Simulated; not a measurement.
# BNH+ (triplet): one geometry, many settings

What do other methods and options give for BNH+ (triplet) at this geometry, and how long do they take?

The runs use an electronic-structure code, Gaussian basis; the settings change from run to run.

13 further runs of the same task are left out: 2 for a known fault of the program, 5 that didn't finish, 6 set aside as unsound or not needed.

### Step 1. What is computed

The geometry is a PBE0/def2-TZVP stationary point (not a proven minimum) of the parent state, kept for this charge and spin.

3 atoms, charge 1, spin multiplicity 3.

Atoms are counted from 1 here; the program's logs count them from 0.

Bond lengths: B1–N2 1.234 Å, N2–H3 0.993 Å. Angles: B1–N2–H3 180.0°.

### Step 2. CCSD(T) on UHF/6-31G

in.yaml

```yaml
crystal:
  periodic: [false, false, false]
  atoms:
    - {symbol: B, position_ang: [0.000000, 0.000000, 1.153245]}
    - {symbol: N, position_ang: [0.000000, 0.000000, -0.080303]}
    - {symbol: H, position_ang: [0.000000, 0.000000, -1.072942]}
basis:
  gaussian: {orbitals: 6-31G}
total_charge: 1
magnetization: {spin_polarized: true, initial_magnetization: 2}
correlation: {method: ccsd_t, electrons: outside_noble_gas}
accuracy: high
```

The run is started by

```console
dft run in.yaml --threads 1 --pin off --events-out ev --progress --plain --max-ram 2393MiB
```

What it wrote, cut to the lines that bear on the results:

```text
Functional definition: HF
  name "HF"
  cite "Fock, Z. Phys. 61, 126 (1930) doi:10.1007/BF01340294"
  parent pbe
[...]
466 factors; integrals over basis functions are off by at most 2.4e-9 eV
[...]
mean field -2156.73743814 eV, -79.2586389625 hartree, gradient 2.8e-8 eV, S^2 2.006062; 2 other end points of the search recorded, 0 dependent functions left out
2 core orbitals not correlated: weight in the atoms' cores, before any rotation towards them, 1.000 or more for the frozen orbitals, at most 0.000 for the correlated occupied ones
reference -2156.73743814 eV, -79.2586389625 hartree; 5, 3 occupied and 13, 15 virtual orbitals, 466 factors
second order -2.79217111 eV of doubles, -0.00000000 eV of singles
cycle   1  -3.00573375 eV  change   -2.1e-1 eV  update   6.0e-2
[...]
cycle  26  -3.22413203 eV  change  -1.6e-10 eV  update  2.2e-10
perturbative correction -0.08420711 eV, -0.0030945542 hartree
Total energy: -2160.04577728 eV, -79.3802181832 hartree
```

It took 0.54 s on 1 thread of Arm Neoverse V1, shared host.

From the report: ⟨S²⟩ of the determinant 2.006 (pure triplet: 2.00); correlation -3.3083 eV; T1 0.020; largest double amplitude 0.08.

### Step 3. BCCD on UHF/6-31++G**

in.yaml, as its differences from that of step 2:

```diff
@@ -7,6 +7,6 @@
 basis:
-  gaussian: {orbitals: 6-31G}
+  gaussian: {orbitals: "6-31++G**"}
 total_charge: 1
 magnetization: {spin_polarized: true, initial_magnetization: 2}
-correlation: {method: ccsd_t, electrons: outside_noble_gas}
-accuracy: high
+hamiltonian: {pseudopotentials: {relativity: none}}
+correlation: {method: bccd, electrons: valence}
```

The command is unchanged.

What it wrote, cut to the lines that bear on the results:

```text
Functional definition: HF
  name "HF"
  cite "Fock, Z. Phys. 61, 126 (1930) doi:10.1007/BF01340294"
  parent pbe
[...]
395 factors; integrals over basis functions are off by at most 1.3e-3 eV
[...]
mean field -2157.71968435 eV, -79.2947358450 hartree, gradient 7.6e-6 eV, S^2 2.006460; 4 other end points of the search recorded, 0 dependent functions left out
2 core orbitals not correlated: weight in the atoms' cores, before any rotation towards them, 1.000 or more for the frozen orbitals, at most 0.000 for the correlated occupied ones
reference -2157.71968435 eV, -79.2947358450 hartree; 5, 3 occupied and 37, 39 virtual orbitals, 395 factors
second order -4.44044594 eV of doubles, -0.00000000 eV of singles
cycle   1  -4.79393372 eV  change   -3.5e-1 eV  update   5.2e-2
[...]
cycle  11  -4.96704389 eV  change    1.8e-6 eV  update   4.0e-6
Total energy: -2162.68672824 eV, -79.4772713412 hartree
```

Run time: 1.1 s. Hardware: 1 thread of Arm Neoverse V1, shared host.

From the report: ⟨S²⟩ of the determinant 2.006 (pure triplet: 2.00); correlation -4.9670 eV; largest double amplitude 0.05.

### Step 4. CASSCF(4,3)/cc-pVDZ

in.yaml

```yaml
crystal:
  periodic: [false, false, false]
  atoms:
    - {symbol: B, position_ang: [0.000000, 0.000000, 1.153245]}
    - {symbol: N, position_ang: [0.000000, 0.000000, -0.080303]}
    - {symbol: H, position_ang: [0.000000, 0.000000, -1.072942]}
basis:
  gaussian: {orbitals: cc-pVDZ}
total_charge: 1
magnetization: {spin_polarized: false, initial_magnetization: 2}
correlation: {active_space: {window: {electrons: 4, orbitals: 3}}}
output: {forces: true}
```

Launched as before.

What it wrote, cut to the lines that bear on the results:

```text
Functional definition: HF
  name "HF"
  cite "Fock, Z. Phys. 61, 126 (1930) doi:10.1007/BF01340294"
  parent pbe
[...]
313 factors; integrals over basis functions are off by at most 1.2e-3 eV
[...]
mean field -2157.67449830 eV, -79.2930752883 hartree, gradient 2.4e-6 eV, S^2 2.000000; 2 other end points of the search recorded, 0 dependent functions left out
reference -2157.67449830 eV, -79.2930752883 hartree; 7, 5 occupied and 26, 28 virtual orbitals, 313 factors
state -2157.67449830 eV, -79.2930752883 hartree
[...]
Total energy: -2157.67449830 eV, -79.2930752883 hartree
Atom 0 at     0.000000     0.000000     1.153245 Å, force    -0.000000     0.000000     5.466031 eV/Å
Atom 1 at     0.000000     0.000000    -0.080303 Å, force     0.000000    -0.000000    -4.611392 eV/Å
Atom 2 at     0.000000     0.000000    -1.072942 Å, force    -0.000000     0.000000    -0.854639 eV/Å
Dipole moment:     0.000000    -0.000000     0.065198 e Å
```

Run time: 0.36 s. Hardware: 1 thread of Arm Neoverse V1, shared host.

From the report: 9 determinants; active occupations 2.00, 1.00, 1.00. With so small a space the active step adds no correlation: the energy is the mean field's.

### Step 5. CCSD(T)/cc-pVDZ

in.yaml

```yaml
crystal:
  periodic: [false, false, false]
  atoms:
    - {symbol: B, position_ang: [0.000000, 0.000000, 1.153245]}
    - {symbol: N, position_ang: [0.000000, 0.000000, -0.080303]}
    - {symbol: H, position_ang: [0.000000, 0.000000, -1.072942]}
basis:
  gaussian: {orbitals: cc-pVDZ, fitting: {mean_field: def2-universal-jkfit}}
total_charge: 1
magnetization: {spin_polarized: false, initial_magnetization: 2}
hamiltonian: {xc: {name: B3LYP}, pseudopotentials: {relativity: scalar}}
correlation: {method: ccsd_t, electrons: valence}
```

Launched as before.

What it wrote, cut to the lines that bear on the results:

```text
Functional definition: B3LYP
  name "B3LYP"
  cite "Stephens, Devlin, Chabalowski & Frisch, J. Phys. Chem. 98, 11623 (1994) doi:10.1021/j100096a001"
  cite "Becke, Phys. Rev. A 38, 3098 (1988) doi:10.1103/PhysRevA.38.3098"
  cite "Lee, Yang & Parr, Phys. Rev. B 37, 785 (1988) doi:10.1103/PhysRevB.37.785"
  cite "Vosko, Wilk & Nusair, Can. J. Phys. 58, 1200 (1980) doi:10.1139/p80-159"
[...]
170 factors; integrals over basis functions are off by at most 1.9e-1 eV
[...]
mean field -2169.64300581 eV, -79.7329098265 hartree, gradient 2.7e-7 eV, S^2 2.000000; 2 other end points of the search recorded, 0 dependent functions left out
2 core orbitals not correlated: weight in the atoms' cores, before any rotation towards them, 1.000 or more for the frozen orbitals, at most 0.000 for the correlated occupied ones
reference -2158.40093396 eV, -79.3197713063 hartree; 5, 3 occupied and 26, 28 virtual orbitals, 170 factors
second order -4.53885511 eV of doubles, -0.19135092 eV of singles
cycle   1  -4.96619136 eV  change   -2.4e-1 eV  update   4.8e-2
[...]
cycle  11  -5.12629615 eV  change    1.9e-6 eV  update   5.2e-6
perturbative correction -0.14421367 eV, -0.0052997546 hartree
Total energy: -2163.67144378 eV, -79.5134589698 hartree
Relativity: scalar
```

Wall time 1.6 s (1 thread of Arm Neoverse V1, shared host).

From the report: correlation -5.2705 eV; T1 0.013; largest double amplitude 0.07. The orbitals are Kohn-Sham ones, so correlation energy and T1 don't compare with those on Hartree-Fock orbitals.

### Step 6. BCCD on UHF/6-31G

in.yaml

```yaml
crystal:
  periodic: [false, false, false]
  atoms:
    - {symbol: B, position_ang: [0.000000, 0.000000, 1.153245]}
    - {symbol: N, position_ang: [0.000000, 0.000000, -0.080303]}
    - {symbol: H, position_ang: [0.000000, 0.000000, -1.072942]}
basis:
  gaussian: {orbitals: 6-31G}
total_charge: 1
magnetization: {spin_polarized: true, initial_magnetization: 2}
correlation: {method: bccd, electrons: all}
output: {forces: true}
```

Launched as before.

What it wrote, cut to the lines that bear on the results:

```text
Functional definition: HF
  name "HF"
  cite "Fock, Z. Phys. 61, 126 (1930) doi:10.1007/BF01340294"
  parent pbe
[...]
290 factors; integrals over basis functions are off by at most 1.8e-4 eV
[...]
mean field -2156.73738978 eV, -79.2586371852 hartree, gradient 9.7e-6 eV, S^2 2.006062; 2 other end points of the search recorded, 0 dependent functions left out
reference -2156.73738978 eV, -79.2586371852 hartree; 7, 5 occupied and 13, 15 virtual orbitals, 290 factors
second order -2.85374108 eV of doubles, -0.00000000 eV of singles
cycle   1  -3.07401577 eV  change   -2.2e-1 eV  update   6.0e-2
[...]
cycle  13  -3.26675528 eV  change    1.6e-7 eV  update   1.5e-6
[...]
Total energy: -2160.00414506 eV, -79.3786882274 hartree
Atom 0 at     0.000000     0.000000     1.153245 Å, force    -0.000000    -0.000000     7.628451 eV/Å
Atom 1 at     0.000000     0.000000    -0.080303 Å, force     0.000000    -0.000000    -6.242860 eV/Å
Atom 2 at     0.000000     0.000000    -1.072942 Å, force    -0.000000     0.000000    -1.385591 eV/Å
Dipole moment:    -0.000000     0.000000    -0.002525 e Å
```

Wall time 0.78 s (1 thread of Arm Neoverse V1, shared host).

From the report: ⟨S²⟩ of the determinant 2.006 (pure triplet: 2.00); correlation -3.2668 eV; largest double amplitude 0.08.

### Step 7. CCSDT(Q)/B on UHF/6-31G

in.yaml, as its differences from that of step 6:

```diff
@@ -10,3 +10,3 @@
 magnetization: {spin_polarized: true, initial_magnetization: 2}
-correlation: {method: bccd, electrons: all}
+correlation: {method: ccsdt_q_b, electrons: outside_noble_gas}
 output: {forces: true}
```

Same command.

What it wrote, cut to the lines that bear on the results:

```text
Functional definition: HF
  name "HF"
  cite "Fock, Z. Phys. 61, 126 (1930) doi:10.1007/BF01340294"
  parent pbe
[...]
448 factors; integrals over basis functions are off by at most 1.1e-7 eV
[...]
mean field -2156.73743814 eV, -79.2586389626 hartree, gradient 9.7e-6 eV, S^2 2.006062; 2 other end points of the search recorded, 0 dependent functions left out
2 core orbitals not correlated: weight in the atoms' cores, before any rotation towards them, 1.000 or more for the frozen orbitals, at most 0.000 for the correlated occupied ones
reference -2156.73743814 eV, -79.2586389626 hartree; 5, 3 occupied and 13, 15 virtual orbitals, 448 factors
second order -2.79217118 eV of doubles, -0.00000000 eV of singles
cycle   1  -3.00573362 eV  change   -2.1e-1 eV  update   6.6e-2
[...]
cycle  17  -3.32741631 eV  change    2.3e-7 eV  update   2.8e-7
perturbative correction -0.00455420 eV, -0.0001673639 hartree
[...]
Total energy: -2160.06940865 eV, -79.3810866204 hartree
Atom 0 at     0.000000     0.000000     1.153245 Å, force    -0.000000     0.000000     7.970701 eV/Å
Atom 1 at     0.000000     0.000000    -0.080303 Å, force     0.000000    -0.000000    -6.527203 eV/Å
Atom 2 at     0.000000     0.000000    -1.072942 Å, force    -0.000000    -0.000000    -1.443498 eV/Å
Dipole moment:     0.000000    -0.000000    -0.015465 e Å
```

Wall time 10 s (1 thread of Arm Neoverse V1, shared host).

From the report: ⟨S²⟩ of the determinant 2.006 (pure triplet: 2.00); correlation -3.3320 eV; T1 0.019; largest double amplitude 0.09.

### Step 8. All runs side by side

Where basis and cores are those of an earlier FCI/6-31G run (-2160.0694 eV), and the state is the same kind, the miss against it is given.

```
                                              level         correlated  functions  energy (eV)  from FCI (meV)    time
                               CCSD(T) on UHF/6-31G  outside noble gas         20   -2160.0458            23.7  0.54 s
                              BCCD on UHF/6-31++G**            valence         44   -2162.6867                   1.1 s
                                CASSCF(4,3)/cc-pVDZ                            33   -2157.6745                  0.36 s
CCSD(T)/cc-pVDZ (on B3LYP orbitals, relativity set)            valence         33   -2163.6714                   1.6 s
                                  BCCD on UHF/6-31G                all         20   -2160.0041                  0.78 s
                            CCSDT(Q)/B on UHF/6-31G  outside noble gas         20   -2160.0694             0.0    10 s
```

### Step 9. Outcome

```
quantity                          value
    runs                              6
quickest    CASSCF(4,3)/cc-pVDZ, 0.36 s
 slowest  CCSDT(Q)/B on UHF/6-31G, 10 s
```

**Reading.** Total energies in different bases, with other cores or another treatment of relativity can't be set against each other. CCSDT(Q)/B on UHF/6-31G took 28 times as long as CASSCF(4,3)/cc-pVDZ; the jobs differ in more than the method. Among the correlated runs with a miss given, it spans +0 to +24 meV.
